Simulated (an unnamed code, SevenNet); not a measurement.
For chalcopyrite AgGaS2, the machine-learned potential SevenNet-l3i5 (trained on PBE and PBE+U data) gives:

```
Property               Result
-------------------  --------
lattice parameter a   5.788 Å
c axis length        10.600 Å
bulk modulus         60.2 GPa
```

Q: What does r²SCAN in the unnamed code (PAW) give for the same quantities?

A: 
- lattice constant a: 5.757 Å (decreases by 0.5 %)
- lattice parameter c: 10.389 Å (shrinks by 2.0 %)
- bulk modulus: 68.3 GPa (grows by 13 %)

For comparison: bulk modulus 67 GPa (measured, temperature not stated, no zero-point or thermal correction, sources range from 60.0 to 72.2; as tabulated in Toher et al. (2017), arXiv:1611.05714).

Changes are worked out from the printed values.

Unless a cell is named, each level is at its own relaxed cell (SevenNet-l3i5 22.19, r²SCAN 21.52 Å³/atom).

The unnamed code's density-functional and Hartree–Fock values are scalar-relativistic unless marked +SOC, with PAW data made under PBE.

The unnamed code is a first-principles code.
